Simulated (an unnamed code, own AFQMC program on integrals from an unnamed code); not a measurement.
**BNH2 (triplet): quantum Monte Carlo beside coupled cluster at scale of all distances = 1.131, cc-pVDZ**

How near does AFQMC come to the top of the ladder for BNH2 (triplet)?

The runs use the unnamed code, Gaussian basis, and an in-house AFQMC program on its integrals; all values are calculated; cc-pVDZ, frozen cores.

The runs, in order: PBE (unrestricted); r2SCAN (unrestricted); PBE0 (unrestricted); B3LYP (unrestricted); wB97M-V (unrestricted); B2PLYP (unrestricted); CCSD(T) on ROHF; CCSDT(Q) on ROHF; Phaseless AFQMC, CISD trial on ROHF; CCSD(T) on UHF; CCSDT(Q) on UHF; Phaseless AFQMC, CISD trial on UHF.

12 further runs of the same task are left out: 1 for a known fault of the program, 3 that didn't finish, 8 set aside as unsound or not needed. Runs told in other sessions of the task aren't counted.

### 1 The geometry

The geometry derives from a PBE0/def2-TZVP stationary point (not a proven minimum). All distances are scaled together.

4 atoms, charge 0, spin multiplicity 3.

Atoms are counted from 1 here; the program's logs count them from 0.

Bond lengths: B1–N2 1.547 Å, N2–H3 1.145 Å, N2–H4 1.145 Å. Angles: B1–N2–H3 123.8°, B1–N2–H4 123.8°, H3–N2–H4 112.4°.

### 2 PBE (unrestricted)

in.yaml

```yaml
crystal:
  periodic: [false, false, false]
  atoms:
    - {symbol: B, position_ang: [0.000000, 0.000000, 0.971357]}
    - {symbol: N, position_ang: [0.000000, 0.000000, -0.575236]}
    - {symbol: H, position_ang: [0.000000, -0.951114, -1.212467]}
    - {symbol: H, position_ang: [0.000000, 0.951114, -1.212467]}
basis:
  gaussian: {orbitals: cc-pVDZ}
magnetization: {spin_polarized: true, initial_magnetization: 2}
hamiltonian: {xc: {name: PBE}}
output: {orbitals: {seedname: orbitals}}
```

Started as:

```sh
$ dft run in.yaml --threads 1 --pin off --events-out ev --progress --plain --max-ram 1382MiB
```

Output:

```text
Functional definition: PBE
  name "PBE"
  cite "Perdew, Burke & Ernzerhof, Phys. Rev. Lett. 77, 3865 (1996) doi:10.1103/PhysRevLett.77.3865"
  parent pbe
  parameter kappa = 0.804
  parameter beta = 0.06672455060314922
  exchange = pbe_x(kappa = kappa, mu = beta*pi^2/3)
  correlation = pbe_c(beta = beta)
468 factors; their error is unknown
mean field evaluation 1: about -2185.8449 eV, gradient 3.6e1 eV
mean field evaluation 2: about -2145.2341 eV, gradient 8.1e1 eV
mean field evaluation 4: about -2191.1256 eV, gradient 5.5e0 eV
mean field evaluation 8: about -2191.3083 eV, gradient 1.3e-1 eV
mean field evaluation 16: about -2189.6385 eV, gradient 6.3e0 eV
mean field -2191.30838771 eV, -80.5290979261 hartree, gradient 1.5e-5 eV, S^2 2.018573; 3 other end points of the search recorded, 0 dependent functions left out
reference -2191.30841688 eV, -80.5290989981 hartree; 8, 6 occupied and 30, 32 virtual orbitals, 468 factors
Total energy: -2191.30841688 eV, -80.5290989981 hartree
```

Run time: 2.4 s. Hardware: 1 thread of Intel Xeon Platinum 8259CL at 2.50GHz (Skylake/Cascade Lake), shared host.

From the report: ⟨S²⟩ of the determinant 2.019 (pure triplet: 2.00).

### 3 r2SCAN (unrestricted)

Edit in.yaml of step 2 so:

```diff
@@ -10,3 +10,2 @@
 magnetization: {spin_polarized: true, initial_magnetization: 2}
-hamiltonian: {xc: {name: PBE}}
-output: {orbitals: {seedname: orbitals}}
+hamiltonian: {xc: {name: r2SCAN}}
```

Launched as before.

Output:

```text
Functional definition: r2SCAN
  name "r2SCAN"
  cite "Furness, Kaplan, Ning, Perdew & Sun, J. Phys. Chem. Lett. 11, 8208 (2020) doi:10.1021/acs.jpclett.0c02405"
  cite "Furness, Kaplan, Ning, Perdew & Sun, J. Phys. Chem. Lett. 11, 9248 (2020) doi:10.1021/acs.jpclett.0c03077"
  parent r2scan
  parameter k0 = 0.174
  parameter k1 = 0.065
  parameter a1 = 4.9479
  exchange = r2scan_x(k0 = k0, k1 = k1, a1 = a1)
  correlation = r2scan_c
468 factors; their error is unknown
mean field evaluation 1: about -2188.4685 eV, gradient 3.3e1 eV
mean field evaluation 2: about -2155.9336 eV, gradient 7.3e1 eV
mean field evaluation 4: about -2193.0020 eV, gradient 4.1e0 eV
mean field evaluation 8: about -2193.1062 eV, gradient 4.2e-2 eV
mean field evaluation 16: about -2193.0834 eV, gradient 4.3e-5 eV
mean field -2193.08340909 eV, -80.5943287589 hartree, gradient 4.3e-5 eV, S^2 2.022671; 0 other end points of the search recorded, 0 dependent functions left out
reference -2193.08341864 eV, -80.5943291098 hartree; 8, 6 occupied and 30, 32 virtual orbitals, 468 factors
Total energy: -2193.08341864 eV, -80.5943291098 hartree
```

Wall time 2.1 s (1 thread of Intel Xeon Platinum 8259CL at 2.50GHz (Skylake/Cascade Lake), shared host).

From the report: ⟨S²⟩ of the determinant 2.023 (pure triplet: 2.00).

### 4 PBE0 (unrestricted)

Edit in.yaml of step 3 so:

```diff
@@ -10,2 +10,3 @@
 magnetization: {spin_polarized: true, initial_magnetization: 2}
-hamiltonian: {xc: {name: r2SCAN}}
+hamiltonian: {xc: {name: PBE0}}
+output: {orbitals: {seedname: orbitals}}
```

Launched as before.

Output:

```text
Functional definition: PBE0
  name "PBE0"
  cite "Adamo & Barone, J. Chem. Phys. 110, 6158 (1999) doi:10.1063/1.478522"
  cite "Perdew, Burke & Ernzerhof, Phys. Rev. Lett. 77, 3865 (1996) doi:10.1103/PhysRevLett.77.3865"
  parent pbe
  parameter a = 0.25
  parameter kappa = 0.804
  parameter beta = 0.06672455060314922
  exchange = (1 - a)*pbe_x(kappa = kappa, mu = beta*pi^2/3) + a*exact_x
  correlation = pbe_c(beta = beta)
359 factors; integrals over basis functions are off by at most 1.0e-3 eV
mean field evaluation 1: about -2187.7652 eV, gradient 2.9e1 eV
mean field evaluation 2: about -2177.0610 eV, gradient 5.3e1 eV
mean field evaluation 4: about -2191.4243 eV, gradient 1.4e0 eV
mean field evaluation 8: about -2191.4428 eV, gradient 4.0e-2 eV
mean field evaluation 16: about -2190.6799 eV, gradient 3.4e0 eV
mean field -2191.44282564 eV, -80.5340384290 hartree, gradient 5.8e-5 eV, S^2 2.018028; 1 other end points of the search recorded, 0 dependent functions left out
reference -2191.44284813 eV, -80.5340392556 hartree; 8, 6 occupied and 30, 32 virtual orbitals, 359 factors
Total energy: -2191.44284813 eV, -80.5340392556 hartree
```

It took 1.4 s on 1 thread of Intel Xeon Platinum 8259CL at 2.50GHz (Skylake/Cascade Lake), shared host.

From the report: ⟨S²⟩ of the determinant 2.018 (pure triplet: 2.00).

### 5 B3LYP (unrestricted)

Edit in.yaml of step 4 so:

```diff
@@ -10,3 +10,2 @@
 magnetization: {spin_polarized: true, initial_magnetization: 2}
-hamiltonian: {xc: {name: PBE0}}
-output: {orbitals: {seedname: orbitals}}
+hamiltonian: {xc: {name: B3LYP}}
```

The command is unchanged.

Output:

```text
Functional definition: B3LYP
  name "B3LYP"
  cite "Stephens, Devlin, Chabalowski & Frisch, J. Phys. Chem. 98, 11623 (1994) doi:10.1021/j100096a001"
  cite "Becke, Phys. Rev. A 38, 3098 (1988) doi:10.1103/PhysRevA.38.3098"
  cite "Lee, Yang & Parr, Phys. Rev. B 37, 785 (1988) doi:10.1103/PhysRevB.37.785"
  cite "Vosko, Wilk & Nusair, Can. J. Phys. 58, 1200 (1980) doi:10.1139/p80-159"
  parameter a0 = 0.2
  parameter ax = 0.72
  parameter ac = 0.81
  exchange = (1 - a0 - ax)*slater_x + ax*b88_x + a0*exact_x
  correlation = (1 - ac)*vwn_rpa_c + ac*lyp_c
359 factors; integrals over basis functions are off by at most 1.0e-3 eV
mean field evaluation 1: about -2189.8525 eV, gradient 3.2e1 eV
mean field evaluation 2: about -2164.2808 eV, gradient 6.8e1 eV
mean field evaluation 4: about -2194.1659 eV, gradient 3.2e0 eV
mean field evaluation 8: about -2194.2286 eV, gradient 4.6e-2 eV
mean field evaluation 16: about -2194.2286 eV, gradient 1.1e-5 eV
mean field -2194.22861122 eV, -80.6364141608 hartree, gradient 1.1e-5 eV, S^2 2.009817; 1 other end points of the search recorded, 0 dependent functions left out
reference -2194.22879438 eV, -80.6364208916 hartree; 8, 6 occupied and 30, 32 virtual orbitals, 359 factors
Total energy: -2194.22879438 eV, -80.6364208916 hartree
```

Wall time 1.4 s (1 thread of Intel Xeon Platinum 8259CL at 2.50GHz (Skylake/Cascade Lake), shared host).

From the report: ⟨S²⟩ of the determinant 2.010 (pure triplet: 2.00).

### 6 wB97M-V (unrestricted)

Edit in.yaml of step 5 so:

```diff
@@ -10,2 +10,3 @@
 magnetization: {spin_polarized: true, initial_magnetization: 2}
-hamiltonian: {xc: {name: B3LYP}}
+hamiltonian: {xc: {name: wB97M-V}}
+output: {orbitals: {seedname: orbitals}}
```

The command is unchanged.

Output:

```text
Functional definition: wB97M-V
  name "wB97M-V"
  cite "Mardirossian & Head-Gordon, J. Chem. Phys. 144, 214110 (2016) doi:10.1063/1.4952647"
  cite "Becke, J. Chem. Phys. 107, 8554 (1997) doi:10.1063/1.475007"
  cite "Vydrov & Van Voorhis, J. Chem. Phys. 133, 244103 (2010) doi:10.1063/1.3521275"
  # Of w^i u^j: cxij and so on, Table III.
  parameter omega = 0.3/bohr
  parameter cx = 0.15
  parameter cx01 = 1.007
  parameter cx10 = 0.259
  parameter css00 = 0.443
  parameter css04 = -1.437
  parameter css10 = -4.535
  parameter css20 = -3.390
  parameter css43 = 4.278
  parameter cos00 = 1.000
  parameter cos10 = 1.358
  parameter cos20 = 2.924
  parameter cos21 = -8.812
  parameter cos60 = -1.390
  parameter cos61 = 9.142
  parameter b = 6.0
  parameter c = 0.01
  gx(w, u) = 1 - cx + cx01*u + cx10*w
  gss(w, u) = css00 + css04*u^4 + css10*w + css20*w^2 + css43*w^4*u^3
  gos(w, u) = cos00 + cos10*w + (cos20 + cos21*u)*w^2 + (cos60 + cos61*u)*w^6
  exchange = spin_sum(e_x_unif_sr(omega)*gx(b97_w, b97_u_x)) + cx*exact_x_sr(omega) + exact_x_lr(omega)
  correlation = spin_sum(e_c_pw_mod_same_spin*gss(b97_w, b97_u_same))
      + integral(e_c_pw_mod_opposite_spin*gos(b97_w_opposite, b97_u_opposite)) + vv10(b, c)
359 factors; integrals over basis functions are off by at most 1.0e-3 eV
116 factors; integrals over basis functions are off by at most 6.8e-6 eV
mean field evaluation 1: about -2190.2722 eV, gradient 2.2e1 eV
mean field evaluation 2: about -2189.8641 eV, gradient 2.6e1 eV
mean field evaluation 4: about -2192.8720 eV, gradient 1.0e0 eV
mean field evaluation 8: about -2192.9029 eV, gradient 6.0e-2 eV
mean field evaluation 16: about -2192.9031 eV, gradient 3.5e-5 eV
mean field -2192.90307931 eV, -80.5877017617 hartree, gradient 3.5e-5 eV, S^2 2.013159; 1 other end points of the search recorded, 0 dependent functions left out
reference -2192.90310871 eV, -80.5877028420 hartree; 8, 6 occupied and 30, 32 virtual orbitals, 359 factors
Total energy: -2192.90310871 eV, -80.5877028420 hartree
```

It took 3.9 s on 1 thread of Intel Xeon Platinum 8259CL at 2.50GHz (Skylake/Cascade Lake), shared host.

From the report: ⟨S²⟩ of the determinant 2.013 (pure triplet: 2.00).

### 7 B2PLYP (unrestricted)

Edit in.yaml of step 6 so:

```diff
@@ -10,3 +10,3 @@
 magnetization: {spin_polarized: true, initial_magnetization: 2}
-hamiltonian: {xc: {name: wB97M-V}}
-output: {orbitals: {seedname: orbitals}}
+hamiltonian: {xc: {name: B2PLYP}}
+correlation: {electrons: outside_noble_gas}
```

Launched as before.

Output:

```text
Functional definition: B2PLYP
  name "B2PLYP"
  cite "Grimme, J. Chem. Phys. 124, 034108 (2006) doi:10.1063/1.2148954"
  cite "Becke, Phys. Rev. A 38, 3098 (1988) doi:10.1103/PhysRevA.38.3098"
  cite "Lee, Yang & Parr, Phys. Rev. B 37, 785 (1988) doi:10.1103/PhysRevB.37.785"
  parameter a = 0.53
  parameter c = 0.27
  exchange = (1 - a)*b88_x + a*exact_x
  correlation = (1 - c)*lyp_c + c*(mp2_os + mp2_ss)
359 factors; integrals over basis functions are off by at most 1.0e-3 eV
mean field evaluation 1: about -2186.8851 eV, gradient 2.3e1 eV
mean field evaluation 2: about -2186.8846 eV, gradient 2.3e1 eV
mean field evaluation 4: about -2189.5993 eV, gradient 2.7e0 eV
mean field evaluation 8: about -2189.7045 eV, gradient 1.8e-1 eV
mean field evaluation 16: about -2189.7060 eV, gradient 6.3e-5 eV
mean field -2189.70602481 eV, -80.4702121757 hartree, gradient 9.8e-6 eV, S^2 2.012343; 2 other end points of the search recorded, 0 dependent functions left out
2 core orbitals not correlated: weight in the atoms' cores, before any rotation towards them, 1.000 or more for the frozen orbitals, at most 0.000 for the correlated occupied ones
reference -2189.70614303 eV, -80.4702165202 hartree; 6, 4 occupied and 30, 32 virtual orbitals, 359 factors
second order -7.63374600 eV of doubles, -0.00000000 eV of singles
Total energy: -2191.76725445 eV, -80.5459609678 hartree
```

It took 1.8 s on 1 thread of Intel Xeon Platinum 8259CL at 2.50GHz (Skylake/Cascade Lake), shared host.

From the report: ⟨S²⟩ of the determinant 2.012 (pure triplet: 2.00).

### 8 CCSD(T) on ROHF

Edit in.yaml of step 7 so:

```diff
@@ -9,4 +9,3 @@
   gaussian: {orbitals: cc-pVDZ}
-magnetization: {spin_polarized: true, initial_magnetization: 2}
-hamiltonian: {xc: {name: B2PLYP}}
-correlation: {electrons: outside_noble_gas}
+magnetization: {spin_polarized: false, initial_magnetization: 2}
+correlation: {method: ccsd_t, electrons: outside_noble_gas, hamiltonian_folder: ham}
```

Same command.

Output:

```text
Functional definition: HF
  name "HF"
  cite "Fock, Z. Phys. 61, 126 (1930) doi:10.1007/BF01340294"
  parent pbe
  exchange = exact_x
  correlation = 0
359 factors; integrals over basis functions are off by at most 1.0e-3 eV
mean field evaluation 1: about -2178.8725 eV, gradient 2.0e1 eV
mean field evaluation 2: about -2178.8734 eV, gradient 2.0e1 eV
mean field evaluation 4: about -2181.0723 eV, gradient 3.6e0 eV
mean field evaluation 8: about -2181.1809 eV, gradient 4.2e-4 eV
mean field evaluation 16: about -2181.1795 eV, gradient 1.9e-1 eV
mean field evaluation 32: about -2181.1698 eV, gradient 7.8e-1 eV
mean field evaluation 64: about -2179.9547 eV, gradient 3.0e-4 eV
mean field evaluation 96: about -2179.9547 eV, gradient 4.0e-4 eV
mean field evaluation 128: about -2176.7024 eV, gradient 1.3e0 eV
mean field evaluation 160: about -2174.2018 eV, gradient 1.0e-3 eV
mean field evaluation 192: about -2174.5114 eV, gradient 1.2e-3 eV
mean field evaluation 224: about -2176.7076 eV, gradient 1.8e-1 eV
mean field -2181.18091037 eV, -80.1569199986 hartree, gradient 9.2e-7 eV, S^2 2.000000; 7 other end points of the search recorded, 0 dependent functions left out
mean field evaluation 256: about -2178.6579 eV, gradient 4.0e-4 eV
determinant -2181.18091037 eV, -80.1569199986 hartree, with singles and doubles -2187.80791313 eV, -80.4004578582 hartree
determinant -2179.95470100 eV, -80.1118576354 hartree, with singles and doubles -2186.33003552 eV, -80.3461468577 hartree
determinant -2178.44653245 eV, -80.0564334635 hartree, with singles and doubles -2185.12956474 eV, -80.3020303702 hartree
determinant -2177.75267678 eV, -80.0309347380 hartree, with singles and doubles -2184.39140611 eV, -80.2749035408 hartree
2 core orbitals not correlated: weight in the atoms' cores, before any rotation towards them, 1.000 or more for the frozen orbitals, at most 0.000 for the correlated occupied ones
reference -2181.18091037 eV, -80.1569199986 hartree; 6, 4 occupied and 30, 32 virtual orbitals, 359 factors
second order -6.03979585 eV of doubles, -0.02912693 eV of singles
cycle   1  -6.62688987 eV  change    1.1e-4 eV  update   1.0e-3
cycle   2  -6.62684793 eV  change    4.2e-5 eV  update   6.5e-4
cycle   3  -6.62661887 eV  change    2.3e-4 eV  update   2.3e-4
cycle   4  -6.62681077 eV  change   -1.9e-4 eV  update   1.1e-4
cycle   5  -6.62704199 eV  change   -2.3e-4 eV  update   4.1e-5
cycle   6  -6.62706730 eV  change   -2.5e-5 eV  update   2.0e-5
cycle   7  -6.62704486 eV  change    2.2e-5 eV  update   9.8e-6
cycle   8  -6.62704079 eV  change    4.1e-6 eV  update   3.8e-6
perturbative correction -0.22296658 eV, -0.0081938706 hartree
Total energy: -2188.03091774 eV, -80.4086531265 hartree
```

It took 4.2 s on 1 thread of Intel Xeon Platinum 8259CL at 2.50GHz (Skylake/Cascade Lake), shared host.

From the report: correlation -6.8500 eV; T1 0.033; largest double amplitude 0.07.

This run also writes the integrals to the folder ham.

### 9 CCSDT(Q) on ROHF

Edit in.yaml of step 8 so:

```diff
@@ -10,2 +10,2 @@
 magnetization: {spin_polarized: false, initial_magnetization: 2}
-correlation: {method: ccsd_t, electrons: outside_noble_gas, hamiltonian_folder: ham}
+correlation: {method: ccsdt_q, electrons: outside_noble_gas}
```

The command is unchanged.

Output:

```text
Functional definition: HF
  name "HF"
  cite "Fock, Z. Phys. 61, 126 (1930) doi:10.1007/BF01340294"
  parent pbe
  exchange = exact_x
  correlation = 0
714 factors; integrals over basis functions are off by at most 2.3e-7 eV
mean field evaluation 1: about -2178.8725 eV, gradient 2.0e1 eV
mean field evaluation 2: about -2178.8735 eV, gradient 2.0e1 eV
mean field evaluation 4: about -2181.0723 eV, gradient 3.6e0 eV
mean field evaluation 8: about -2181.1809 eV, gradient 4.2e-4 eV
mean field evaluation 16: about -2181.1795 eV, gradient 1.9e-1 eV
mean field evaluation 32: about -2181.1699 eV, gradient 7.8e-1 eV
mean field evaluation 64: about -2179.9547 eV, gradient 3.0e-4 eV
mean field evaluation 96: about -2179.9547 eV, gradient 4.0e-4 eV
mean field evaluation 128: about -2176.6288 eV, gradient 3.2e0 eV
mean field evaluation 160: about -2174.2019 eV, gradient 5.4e-3 eV
mean field evaluation 192: about -2174.5114 eV, gradient 1.2e-3 eV
mean field evaluation 224: about -2176.7090 eV, gradient 1.7e-1 eV
mean field -2181.18093278 eV, -80.1569208220 hartree, gradient 9.2e-7 eV, S^2 2.000000; 7 other end points of the search recorded, 0 dependent functions left out
mean field evaluation 256: about -2178.6576 eV, gradient 1.3e-1 eV
determinant -2181.18093278 eV, -80.1569208220 hartree, with singles and doubles -2187.80792731 eV, -80.4004583793 hartree
determinant -2179.95472812 eV, -80.1118586321 hartree, with singles and doubles -2186.33005496 eV, -80.3461475720 hartree
determinant -2178.44655297 eV, -80.0564342175 hartree, with singles and doubles -2185.12958334 eV, -80.3020310538 hartree
determinant -2177.75269466 eV, -80.0309353950 hartree, with singles and doubles -2184.39142381 eV, -80.2749041913 hartree
2 core orbitals not correlated: weight in the atoms' cores, before any rotation towards them, 1.000 or more for the frozen orbitals, at most 0.000 for the correlated occupied ones
reference -2181.18093278 eV, -80.1569208220 hartree; 6, 4 occupied and 30, 32 virtual orbitals, 714 factors
second order -6.03980871 eV of doubles, -0.02912708 eV of singles
cycle   1  -6.30238010 eV  change   -2.3e-1 eV  update   8.7e-2
cycle   2  -6.64156391 eV  change   -3.4e-1 eV  update   4.2e-2
cycle   3  -6.89184867 eV  change   -2.5e-1 eV  update   2.9e-2
cycle   4  -6.87068759 eV  change    2.1e-2 eV  update   1.1e-2
cycle   5  -6.86535368 eV  change    5.3e-3 eV  update   7.2e-3
cycle   6  -6.87277153 eV  change   -7.4e-3 eV  update   2.8e-3
cycle   7  -6.87396643 eV  change   -1.2e-3 eV  update   1.9e-3
cycle   8  -6.87336222 eV  change    6.0e-4 eV  update   1.2e-3
cycle   9  -6.87430013 eV  change   -9.4e-4 eV  update   6.1e-4
cycle  10  -6.87419166 eV  change    1.1e-4 eV  update   3.1e-4
cycle  11  -6.87458324 eV  change   -3.9e-4 eV  update   1.7e-4
cycle  12  -6.87461553 eV  change   -3.2e-5 eV  update   6.9e-5
cycle  13  -6.87467078 eV  change   -5.5e-5 eV  update   3.3e-5
cycle  14  -6.87466783 eV  change    2.9e-6 eV  update   1.2e-5
cycle  15  -6.87467462 eV  change   -6.8e-6 eV  update   5.6e-6
cycle  16  -6.87467422 eV  change    4.1e-7 eV  update   2.8e-6
cycle  17  -6.87467352 eV  change    7.0e-7 eV  update   1.4e-6
cycle  18  -6.87467366 eV  change   -1.4e-7 eV  update   7.1e-7
perturbative correction -0.01980075 eV, -0.0007276642 hartree
Total energy: -2188.07540719 eV, -80.4102880835 hartree
```

Wall time 29 s (1 thread of Intel Xeon Platinum 8259CL at 2.50GHz (Skylake/Cascade Lake), shared host); peak memory 0.29 GiB.

From the report: correlation -6.8945 eV; T1 0.033; largest double amplitude 0.08.

### 10 Phaseless AFQMC, CISD trial on ROHF

It reads the integrals that the CCSD(T) run on this determinant wrote.

Started as:

```sh
$ afqmc ham --method phaseless --trial cisd --walkers 60 --populations 1 --least-time 40 --time-step 0.005 --steps-per-block 50 --equilibration-blocks 28 --max-blocks 300 --target-error 0.00038 --factor-cut 1e-05 --start spin_pure --seed 3158 --release-times 0.24,0.51,0.99,1.62,2.4 --release-step 0.03 --release-every 4 --taylor-order 6
```

Output:

```text
orbitals 36  electrons 6 4  factors 275 of 359
reference energy -80.15692000 Eh
CCSD correlation -0.24353910 Eh in 13 cycles, weight of the determinant in the CISD state 0.8863
energy of the start -80.400459 Eh
 block  time / (1/Eh)  mean weight  energy / Eh
     1     0.250  1.0002  -80.398320
     2     0.500  0.9983  -80.398549
     3     0.750  1.0014  -80.400335
     4     1.000  1.0045  -80.404242
     5     1.250  1.0024  -80.406260
     6     1.500  0.9991  -80.408047
     7     1.750  1.0009  -80.403566
     8     2.000  0.9988  -80.402741
     9     2.250  1.0013  -80.408240
    10     2.500  0.9978  -80.408797
    17     4.250  0.9991  -80.407274
    25     6.250  1.0025  -80.406654
    33     8.250  1.0015  -80.412472
    41    10.250  1.0016  -80.405362
    49    12.250  1.0028  -80.421948
    57    14.250  0.9987  -80.418248
    65    16.250  1.0002  -80.413577
    73    18.250  0.9984  -80.406922
    81    20.250  1.0011  -80.420723
    89    22.250  1.0011  -80.419960
    97    24.250  0.9991  -80.410158
   105    26.250  0.9981  -80.408796
   113    28.250  1.0009  -80.410969
   121    30.250  1.0000  -80.405405
   129    32.250  1.0000  -80.407483
   137    34.250  0.9989  -80.408413
   145    36.250  0.9990  -80.411029
   153    38.250  1.0014  -80.406323
   161    40.250  1.0004  -80.414534
   169    42.250  0.9992  -80.410876
   177    44.250  0.9967  -80.401758
   185    46.250  0.9967  -80.411266
   193    48.250  0.9981  -80.420233
   201    50.250  1.0003  -80.417936
   209    52.250  1.0014  -80.390888
   217    54.250  1.0000  -80.405857
   225    56.250  1.0017  -80.414785
   233    58.250  1.0007  -80.402190
   241    60.250  1.0021  -80.430775
   249    62.250  0.9953  -80.410593
   257    64.250  0.9978  -80.412695
   265    66.250  0.9998  -80.410469
   273    68.250  1.0017  -80.403884
   281    70.250  0.9989  -80.404807
   289    72.250  1.0020  -80.408491
   297    74.250  1.0006  -80.407401
   305    76.250  0.9981  -80.400996
   313    78.250  1.0015  -80.409141
   321    80.250  1.0001  -80.399622
blocks merged  error / Eh  count
     1  0.000413  300
     2  0.000508  150
     4  0.000627  75
     8  0.000694  37
    16  0.000740  18
    32  0.000744  9
released: time / (1/Eh)  energy / Eh  error  mean overlap
  0.24  -80.409144  0.000716  0.9934
  0.51  -80.410282  0.000786  0.9854
  0.99  -80.409830  0.000534  0.9987
  1.62  -80.410377  0.000598  0.9862
  2.40  -80.410468  0.000980  0.9883
energy -80.409467 +/- 0.000740 Eh
```

Energy -2188.0531 ± 0.0201 eV. Caveats: constraint bias not in the error; error above the target.

(Continued in part 2 of 2.)
